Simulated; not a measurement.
**SiPH₂ (doublet): one geometry, many settings at a displaced geometry (v1)**

Aim: run SiPH₂ (doublet) at one geometry under a spread of methods and options, and see what each costs and gives.

The runs use an electronic-structure code, Gaussian basis; the settings change from run to run.

21 further runs of the same task are left out: 2 for a known fault of the program, 4 that didn't finish, 15 set aside as unsound or not needed.

### Step 1. The geometry

The geometry is a PBE0/def2-TZVP stationary point (not a proven minimum) with its atoms shifted at random (size 0.040 Å).

4 atoms, charge 0, spin multiplicity 2.

Atoms are counted from 1 here; the program's logs count them from 0.

Bond lengths: Si1–P2 2.070 Å, Si1–H3 1.493 Å, Si1–H4 1.489 Å. Angles: P2–Si1–H3 122.0°, P2–Si1–H4 122.6°, H3–Si1–H4 115.4°.

### Step 2. MP2 on ROHF/STO-3G

File in.yaml:

```yaml
crystal:
  periodic: [false, false, false]
  atoms:
    - {symbol: Si, position_ang: [0.000563, 0.007798, 1.023614]}
    - {symbol: P, position_ang: [-0.000270, -0.008344, -1.046607]}
    - {symbol: H, position_ang: [0.047694, 1.278951, 1.804976]}
    - {symbol: H, position_ang: [-0.055083, -1.239833, 1.834778]}
basis:
  gaussian: {orbitals: STO-3G, fitting: {mean_field: def2-universal-jkfit}}
magnetization: {spin_polarized: false, initial_magnetization: 1}
correlation: {method: mp2, electrons: valence}
```

Command:

```sh
$ dft run in.yaml --threads 1 --pin off --events-out ev --progress --plain --max-ram 2393MiB
```

Standard output:

```text
Functional definition: HF
  name "HF"
  cite "Fock, Z. Phys. 61, 126 (1930) doi:10.1007/BF01340294"
  parent pbe
  exchange = exact_x
  correlation = 0
292 factors; integrals over basis functions are off by at most 8.1e-3 eV
mean field evaluation 1: about -16966.5946 eV, gradient 1.6e1 eV
mean field evaluation 2: about -16967.4170 eV, gradient 1.2e1 eV
mean field evaluation 4: about -16968.0323 eV, gradient 3.3e-1 eV
mean field evaluation 8: about -16963.2616 eV, gradient 6.4e0 eV
mean field -16968.03379360 eV, -623.5637405683 hartree, gradient 5.9e-7 eV, S^2 0.750000; 1 other end points of the search recorded, 0 dependent functions left out
mean field evaluation 16: about -16968.1925 eV, gradient 1.4e0 eV
unrestricted determinant -16969.06040612 eV, -623.6014678826 hartree, S^2 1.4842
10 core orbitals not correlated: weight in the atoms' cores, before any rotation towards them, 0.999 or more for the frozen orbitals, at most 0.000 for the correlated occupied ones
reference -16968.03379360 eV, -623.5637405683 hartree; 6, 5 occupied and 4, 5 virtual orbitals, 292 factors
second order -2.37993487 eV of doubles, -0.01636916 eV of singles
Total energy: -16970.43009762 eV, -623.6518031170 hartree
```

It took 0.15 s on 1 thread of Arm Neoverse V1, shared host.

### Step 3. NEVPT4(SD)(7,6)/STO-3G

Edit in.yaml of step 2 so:

```diff
@@ -8,4 +8,4 @@
 basis:
-  gaussian: {orbitals: STO-3G, fitting: {mean_field: def2-universal-jkfit}}
+  gaussian: {orbitals: STO-3G}
 magnetization: {spin_polarized: false, initial_magnetization: 1}
-correlation: {method: mp2, electrons: valence}
+correlation: {method: fic_nevpt4_sd, electrons: outside_noble_gas, active_space: {window: {electrons: 7, orbitals: 6}}}
```

Launched as before.

Standard output:

```text
Functional definition: HF
  name "HF"
  cite "Fock, Z. Phys. 61, 126 (1930) doi:10.1007/BF01340294"
  parent pbe
  exchange = exact_x
  correlation = 0
212 factors; integrals over basis functions are off by at most 1.7e-5 eV
mean field evaluation 1: about -16966.5716 eV, gradient 1.6e1 eV
mean field evaluation 2: about -16966.5784 eV, gradient 1.6e1 eV
mean field evaluation 4: about -16968.0129 eV, gradient 8.9e-1 eV
mean field evaluation 8: about -16968.0214 eV, gradient 7.5e-3 eV
mean field -16968.02143802 eV, -623.5632865091 hartree, gradient 5.6e-6 eV, S^2 0.750000; 1 other end points of the search recorded, 0 dependent functions left out
reference -16968.02143802 eV, -623.5632865091 hartree; 16, 15 occupied and 4, 5 virtual orbitals, 212 factors
state -16970.17793628 eV, -623.6425363584 hartree
state -16970.17793628 eV, -623.6425363584 hartree; corrected -16971.33200979 eV, -623.6849477779 hartree
Total energy: -16971.33200979 eV, -623.6849477779 hartree
```

It took 0.87 s on 1 thread of Arm Neoverse V1, shared host.

From the report: 300 determinants; active occupations 2.00, 1.96, 1.78, 1.00, 0.22, 0.04.

### Step 4. CCSD(T) on ROHF/cc-pVDZ

Edit in.yaml of step 3 so:

```diff
@@ -8,4 +8,6 @@
 basis:
-  gaussian: {orbitals: STO-3G}
+  gaussian: {orbitals: cc-pVDZ}
 magnetization: {spin_polarized: false, initial_magnetization: 1}
-correlation: {method: fic_nevpt4_sd, electrons: outside_noble_gas, active_space: {window: {electrons: 7, orbitals: 6}}}
+correlation: {method: ccsd_t, electrons: outside_noble_gas}
+accuracy: high
+scf: {lower_state_search: full}
```

Launched as before.

Standard output, cut to the lines that bear on the results:

```text
Functional definition: HF
  name "HF"
  cite "Fock, Z. Phys. 61, 126 (1930) doi:10.1007/BF01340294"
  parent pbe
[...]
980 factors; integrals over basis functions are off by at most 3.2e-9 eV
[...]
mean field -17164.27381228 eV, -630.7754282385 hartree, gradient 4.2e-8 eV, S^2 0.750000; 12 other end points of the search recorded, 0 dependent functions left out
[...]
determinant -17164.27381228 eV, -630.7754282385 hartree, with singles and doubles -17170.54061267 eV, -631.0057289051 hartree
determinant -17163.15525779 eV, -630.7343221194 hartree, with singles and doubles -17169.16585121 eV, -630.9552073534 hartree
determinant -17161.35623086 eV, -630.6682090991 hartree, with singles and doubles -17167.52467089 eV, -630.8948950890 hartree
determinant -17161.28037939 eV, -630.6654216088 hartree, with singles and doubles -17167.77692168 eV, -630.9041651346 hartree
10 core orbitals not correlated: weight in the atoms' cores, before any rotation towards them, 1.000 or more for the frozen orbitals, at most 0.000 for the correlated occupied ones
reference -17164.27381228 eV, -630.7754282385 hartree; 6, 5 occupied and 30, 31 virtual orbitals, 980 factors
second order -5.21280821 eV of doubles, -0.06638435 eV of singles
cycle   1  -6.26742024 eV  change   -6.2e-4 eV  update   1.6e-3
[...]
cycle  22  -6.26817345 eV  change  -6.9e-10 eV  update  6.6e-10
perturbative correction -0.25781180 eV, -0.0094744088 hartree
Total energy: -17170.79979752 eV, -631.0152537729 hartree
```

Wall time 6 s (1 thread of Arm Neoverse V1, shared host).

From the report: correlation -6.5260 eV; T1 0.029; largest double amplitude 0.15.

### Step 5. NEVPT4(SD)(5,7)/6-31G

Edit in.yaml of step 4 so:

```diff
@@ -8,6 +8,4 @@
 basis:
-  gaussian: {orbitals: cc-pVDZ}
+  gaussian: {orbitals: 6-31G}
 magnetization: {spin_polarized: false, initial_magnetization: 1}
-correlation: {method: ccsd_t, electrons: outside_noble_gas}
-accuracy: high
-scf: {lower_state_search: full}
+correlation: {method: fic_nevpt4_sd, electrons: outside_noble_gas, active_space: {window: {electrons: 5, orbitals: 7}}}
```

The command is unchanged.

Standard output:

```text
Functional definition: HF
  name "HF"
  cite "Fock, Z. Phys. 61, 126 (1930) doi:10.1007/BF01340294"
  parent pbe
  exchange = exact_x
  correlation = 0
344 factors; integrals over basis functions are off by at most 2.0e-4 eV
mean field evaluation 1: about -17160.7449 eV, gradient 1.1e1 eV
mean field evaluation 2: about -17160.7475 eV, gradient 1.1e1 eV
mean field evaluation 4: about -17161.5160 eV, gradient 1.4e0 eV
mean field evaluation 8: about -17161.5305 eV, gradient 5.5e-2 eV
mean field evaluation 16: about -17160.7906 eV, gradient 2.9e0 eV
mean field -17161.53051778 eV, -630.6746140252 hartree, gradient 1.6e-6 eV, S^2 0.750000; 3 other end points of the search recorded, 0 dependent functions left out
reference -17161.53051778 eV, -630.6746140252 hartree; 16, 15 occupied and 14, 15 virtual orbitals, 344 factors
state -17162.99616288 eV, -630.7284754892 hartree
state -17162.99616288 eV, -630.7284754892 hartree; corrected -17165.02995178 eV, -630.8032158529 hartree
Total energy: -17165.02995178 eV, -630.8032158529 hartree
```

Wall time 4.6 s (1 thread of Arm Neoverse V1, shared host).

From the report: 735 determinants; active occupations 1.97, 1.87, 0.99, 0.13, 0.03, 0.01, 0.00.

### Step 6. BCCD on UHF/cc-pVDZ

File in.yaml:

```yaml
crystal:
  periodic: [false, false, false]
  atoms:
    - {symbol: Si, position_ang: [0.000563, 0.007798, 1.023614]}
    - {symbol: P, position_ang: [-0.000270, -0.008344, -1.046607]}
    - {symbol: H, position_ang: [0.047694, 1.278951, 1.804976]}
    - {symbol: H, position_ang: [-0.055083, -1.239833, 1.834778]}
basis:
  gaussian: {orbitals: cc-pVDZ}
magnetization: {spin_polarized: true, initial_magnetization: 1}
correlation: {method: bccd, electrons: outside_noble_gas}
output: {forces: true}
```

Launched as before.

Standard output, cut to the lines that bear on the results:

```text
Functional definition: HF
  name "HF"
  cite "Fock, Z. Phys. 61, 126 (1930) doi:10.1007/BF01340294"
  parent pbe
[...]
461 factors; integrals over basis functions are off by at most 1.3e-3 eV
[...]
mean field -17164.56219951 eV, -630.7860262738 hartree, gradient 2.6e-6 eV, S^2 1.163247; 7 other end points of the search recorded, 0 dependent functions left out
determinant -17164.56219951 eV, -630.7860262738 hartree, with singles and doubles -17170.53548296 eV, -631.0055403918 hartree
determinant -17163.21549430 eV, -630.7365357703 hartree, with singles and doubles -17169.16794924 eV, -630.9552844544 hartree
determinant -17162.66080691 eV, -630.7161513847 hartree, with singles and doubles -17168.08145149 eV, -630.9153563986 hartree
determinant -17161.64548440 eV, -630.6788389705 hartree, with singles and doubles -17167.76289548 eV, -630.9036496813 hartree
[...]
10 core orbitals not correlated: weight in the atoms' cores, before any rotation towards them, 1.000 or more for the frozen orbitals, at most 0.000 for the correlated occupied ones
reference -17164.56219951 eV, -630.7860262738 hartree; 6, 5 occupied and 30, 31 virtual orbitals, 461 factors
second order -4.77092370 eV of doubles, -0.00000000 eV of singles
cycle   1  -5.98405333 eV  change   -1.1e-2 eV  update   3.3e-2
[...]
cycle  15  -5.97293236 eV  change   -9.2e-7 eV  update   8.7e-7
[...]
Total energy: -17170.53513187 eV, -631.0055274895 hartree
Atom 0 at     0.000563     0.007798     1.023614 Å, force    -0.007253     0.068987     0.444587 eV/Å
Atom 1 at    -0.000270    -0.008344    -1.046607 Å, force     0.002577    -0.012493    -0.644379 eV/Å
Atom 2 at     0.047694     1.278951     1.804976 Å, force    -0.002621    -0.152092     0.088708 eV/Å
Atom 3 at    -0.055083    -1.239833     1.834778 Å, force     0.007297     0.095598     0.111084 eV/Å
Dipole moment:     0.000157     0.000341     0.300192 e Å
```

It took 7.5 s on 1 thread of Arm Neoverse V1, shared host.

From the report: ⟨S²⟩ of the determinant 1.163 (pure doublet: 0.75); correlation -5.9729 eV; largest double amplitude 0.15.

### Step 7. MP2 on ROHF/6-31G

Edit in.yaml of step 6 so:

```diff
@@ -8,5 +8,5 @@
 basis:
-  gaussian: {orbitals: cc-pVDZ}
-magnetization: {spin_polarized: true, initial_magnetization: 1}
-correlation: {method: bccd, electrons: outside_noble_gas}
+  gaussian: {orbitals: 6-31G}
+magnetization: {spin_polarized: false, initial_magnetization: 1}
+correlation: {method: mp2, electrons: all}
 output: {forces: true}
```

Launched as before.

Standard output, cut to the lines that bear on the results:

```text
Functional definition: HF
  name "HF"
  cite "Fock, Z. Phys. 61, 126 (1930) doi:10.1007/BF01340294"
  parent pbe
[...]
344 factors; integrals over basis functions are off by at most 2.0e-4 eV
[...]
mean field -17161.53051778 eV, -630.6746140252 hartree, gradient 1.6e-6 eV, S^2 0.750000; 3 other end points of the search recorded, 0 dependent functions left out
[...]
unrestricted determinant -17161.90406029 eV, -630.6883414595 hartree, S^2 1.2769
reference -17161.53051778 eV, -630.6746140252 hartree; 16, 15 occupied and 14, 15 virtual orbitals, 344 factors
second order -2.93429129 eV of doubles, -0.01623020 eV of singles
[...]
Total energy: -17164.48103927 eV, -630.7830436902 hartree
Atom 0 at     0.000563     0.007798     1.023614 Å, force    -0.005393     0.077787     1.734185 eV/Å
Atom 1 at    -0.000270    -0.008344    -1.046607 Å, force     0.001922    -0.023527    -2.116504 eV/Å
Atom 2 at     0.047694     1.278951     1.804976 Å, force     0.006950     0.098330     0.176509 eV/Å
Atom 3 at    -0.055083    -1.239833     1.834778 Å, force    -0.003479    -0.152590     0.205809 eV/Å
Dipole moment:    -0.000141     0.000534     0.362726 e Å
```

It took 0.6 s on 1 thread of Arm Neoverse V1, shared host.

### Step 8. BCCD/6-31G*

Edit in.yaml of step 7 so:

```diff
@@ -8,5 +8,5 @@
 basis:
-  gaussian: {orbitals: 6-31G}
+  gaussian: {orbitals: "6-31G*"}
 magnetization: {spin_polarized: false, initial_magnetization: 1}
-correlation: {method: mp2, electrons: all}
-output: {forces: true}
+hamiltonian: {xc: {name: PBE0}}
+correlation: {method: bccd, electrons: outside_noble_gas}
```

The command is unchanged.

Standard output, cut to the lines that bear on the results:

```text
Functional definition: PBE0
  name "PBE0"
  cite "Adamo & Barone, J. Chem. Phys. 110, 6158 (1999) doi:10.1063/1.478522"
  cite "Perdew, Burke & Ernzerhof, Phys. Rev. Lett. 77, 3865 (1996) doi:10.1103/PhysRevLett.77.3865"
  parent pbe
[...]
396 factors; integrals over basis functions are off by at most 8.0e-4 eV
[...]
mean field -17189.03067708 eV, -631.6852262392 hartree, gradient 1.1e-6 eV, S^2 0.750000; 2 other end points of the search recorded, 0 dependent functions left out
[...]
10 core orbitals not correlated: weight in the atoms' cores, before any rotation towards them, 1.000 or more for the frozen orbitals, at most 0.000 for the correlated occupied ones
reference -17162.90835134 eV, -630.7252484745 hartree; 6, 5 occupied and 26, 27 virtual orbitals, 396 factors
second order -4.82522210 eV of doubles, -0.22258048 eV of singles
cycle   1  -5.44037055 eV  change   -4.0e-1 eV  update   8.5e-2
[...]
cycle  14  -5.74185916 eV  change    5.6e-6 eV  update   4.0e-6
Total energy: -17168.65021049 eV, -630.9362579065 hartree
```

It took 2.8 s on 1 thread of Arm Neoverse V1, shared host.

From the report: correlation -5.7419 eV; largest double amplitude 0.16.

### Step 9. HF/cc-pVDZ

File in.yaml:

```yaml
crystal:
  periodic: [false, false, false]
  atoms:
    - {symbol: Si, position_ang: [0.000563, 0.007798, 1.023614]}
    - {symbol: P, position_ang: [-0.000270, -0.008344, -1.046607]}
    - {symbol: H, position_ang: [0.047694, 1.278951, 1.804976]}
    - {symbol: H, position_ang: [-0.055083, -1.239833, 1.834778]}
basis:
  gaussian: {orbitals: cc-pVDZ}
magnetization: {spin_polarized: true, initial_magnetization: 1}
hamiltonian: {xc: hf}
scf: {lower_state_search: off}
output: {forces: true, orbitals: {seedname: orbitals}}
```

Launched as before.

Standard output, cut to the lines that bear on the results:

```text
Functional definition: HF
  name "HF"
  cite "Fock, Z. Phys. 61, 126 (1930) doi:10.1007/BF01340294"
  parent pbe
[...]
461 factors; integrals over basis functions are off by at most 1.3e-3 eV
[...]
mean field -17164.56219951 eV, -630.7860262738 hartree, gradient 2.6e-6 eV, S^2 1.163247; 0 other end points of the search recorded, 0 dependent functions left out
[...]
reference -17164.56219951 eV, -630.7860262738 hartree; 16, 15 occupied and 30, 31 virtual orbitals, 461 factors
Total energy: -17164.56219951 eV, -630.7860262738 hartree
Atom 0 at     0.000563     0.007798     1.023614 Å, force    -0.002366     0.078301     1.125683 eV/Å
Atom 1 at    -0.000270    -0.008344    -1.046607 Å, force     0.000668    -0.016534    -1.042548 eV/Å
Atom 2 at     0.047694     1.278951     1.804976 Å, force    -0.009229    -0.280478    -0.050844 eV/Å
Atom 3 at    -0.055083    -1.239833     1.834778 Å, force     0.010927     0.218711    -0.032291 eV/Å
Dipole moment:    -0.000185     0.000055     0.312162 e Å
Checks for a lower state left out: stability, starts, cluster_reference, orbital_swaps, neighbouring_geometries, increment
```

It took 0.48 s on 1 thread of Arm Neoverse V1, shared host.

From the report: ⟨S²⟩ of the determinant 1.163 (pure doublet: 0.75).

### Step 10. CASSCF(1,3)/cc-pVDZ

Edit in.yaml of step 9 so:

```diff
@@ -9,5 +9,4 @@
   gaussian: {orbitals: cc-pVDZ}
-magnetization: {spin_polarized: true, initial_magnetization: 1}
-hamiltonian: {xc: hf}
-scf: {lower_state_search: off}
-output: {forces: true, orbitals: {seedname: orbitals}}
+magnetization: {spin_polarized: false, initial_magnetization: 1}
+correlation: {active_space: {window: {electrons: 1, orbitals: 3}}}
+output: {forces: true}
```

Launched as before.

Standard output, cut to the lines that bear on the results:

```text
Functional definition: HF
  name "HF"
  cite "Fock, Z. Phys. 61, 126 (1930) doi:10.1007/BF01340294"
  parent pbe
[...]
461 factors; integrals over basis functions are off by at most 1.3e-3 eV
[...]
mean field -17164.27376751 eV, -630.7754265935 hartree, gradient 2.0e-6 eV, S^2 0.750000; 4 other end points of the search recorded, 0 dependent functions left out
reference -17164.27376751 eV, -630.7754265935 hartree; 16, 15 occupied and 30, 31 virtual orbitals, 461 factors
state -17164.27376751 eV, -630.7754265935 hartree
[...]
Total energy: -17164.27376751 eV, -630.7754265935 hartree
Atom 0 at     0.000563     0.007798     1.023614 Å, force    -0.013085     0.068695    -0.274016 eV/Å
Atom 1 at    -0.000270    -0.008344    -1.046607 Å, force     0.004248    -0.007630     0.191999 eV/Å
Atom 2 at     0.047694     1.278951     1.804976 Å, force    -0.007250    -0.318736     0.032233 eV/Å
Atom 3 at    -0.055083    -1.239833     1.834778 Å, force     0.016087     0.257671     0.049784 eV/Å
Dipole moment:     0.000498     0.001340     0.468983 e Å
```

It took 1.2 s on 1 thread of Arm Neoverse V1, shared host.

From the report: 3 determinants; active occupations 1.00, 0.00, 0.00. With so small a space the active step adds no correlation: the energy is the mean field's.

### Step 11. The runs in one table

Where basis and cores are those of an earlier RCCSDT(Q)/cc-pVDZ run (-17170.8601 eV), and the state is the same kind, the miss against it is given.

```
                         level         correlated  functions  energy (eV)  from RCCSDT(Q) (meV)    time
            MP2 on ROHF/STO-3G            valence         20  -16970.4301                        0.15 s
        NEVPT4(SD)(7,6)/STO-3G  outside noble gas         20  -16971.3320                        0.87 s
       CCSD(T) on ROHF/cc-pVDZ  outside noble gas         46  -17170.7998                  60.3     6 s
         NEVPT4(SD)(5,7)/6-31G  outside noble gas         30  -17165.0300                         4.6 s
           BCCD on UHF/cc-pVDZ  outside noble gas         46  -17170.5351                 325.0   7.5 s
             MP2 on ROHF/6-31G                all         30  -17164.4810                         0.6 s
BCCD/6-31G* (on PBE0 orbitals)  outside noble gas         42  -17168.6502                         2.8 s
                    HF/cc-pVDZ                            46  -17164.5622                6297.9  0.48 s
           CASSCF(1,3)/cc-pVDZ                            46  -17164.2738                6586.4   1.2 s
```

### Step 12. What came out

| quantity | value |
| --- | --- |
| runs | 9 |
| quickest | MP2 on ROHF/STO-3G, 0.15 s |
| slowest | BCCD on UHF/cc-pVDZ, 7.5 s |

What this shows: Total energies in different bases, with other cores or another treatment of relativity can't be set against each other. BCCD on UHF/cc-pVDZ took 50 times as long as MP2 on ROHF/STO-3G; the jobs differ in more than the method. Among the correlated runs with a miss given, it spans +60 to +325 meV. Hartree-Fock, CASSCF and CASCI lack dynamic correlation by design.
